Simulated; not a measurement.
## Work function of some bcc solids

Method: PBEsol (plane waves, PAW), on thin relaxed slabs with ideal, unreconstructed 1×1 surfaces (W(100) is known to reconstruct on cooling). References are measured values at room or unstated temperature, uncorrected, so that the deviations hold thermal and zero-point effects and those of the slab model besides the level's error. The table is a random draw of 6 from 12 values with such references.

Values in eV.

```json
[
 {"solid": "bcc Nb (111)", "reference": "4.08†", "PBEsol": "3.92", "deviation (eV)": "-0.16"},
 {"solid": "bcc W (100)", "reference": "4.65†", "PBEsol": "4.21", "deviation (eV)": "-0.44"},
 {"solid": "bcc Ta (110)", "reference": "4.74†", "PBEsol": "4.83", "deviation (eV)": "+0.090"},
 {"solid": "bcc Mo (110)", "reference": "4.95†", "PBEsol": "4.67", "deviation (eV)": "-0.28"},
 {"solid": "bcc W (211)", "reference": "4.76†", "PBEsol": "4.42", "deviation (eV)": "-0.34"},
 {"solid": "bcc Nb (211)", "reference": "4.45†", "PBEsol": "3.91", "deviation (eV)": "-0.54"}
]
```

Over these 6 values the mean deviation is -0.28 eV, the mean absolute deviation 0.31 eV (median 0.31 eV), and the worst case bcc Nb (211) at -0.54 eV (its reference is marked and can be at fault); the value is below the reference in 5 of 6 cases. Over all 12 the mean deviation is -0.29 eV and the mean absolute deviation 0.31 eV (median 0.31 eV).

Spin–orbit coupling is left out, also for the solids with elements from indium on (bcc W, bcc Ta); its size isn't shown.

† marks references with one source in our tables, § those from which another value on file, of any temperature, differs by over 15 %.

Differences are worked out from the printed values.

Each level is taken at its own relaxed cell. The program's density-functional and Hartree–Fock values are scalar-relativistic unless marked +SOC, with PAW data made under PBE.

Not in this set, of the bcc surfaces with a reference value in our tables and a result at some level: 4 for a run that failed a test (PBEsol); 2 for no value at PBEsol (not run, a failed fit, an unstable or unbound cell, or a value held back for tests). These can be a level's worst cases. Values held back for tests aren't counted. Layered and molecular crystals are counted apart. The metals Ce to Yb are counted apart.

References as tabulated in Tran et al. (2019), arXiv:1902.07811.
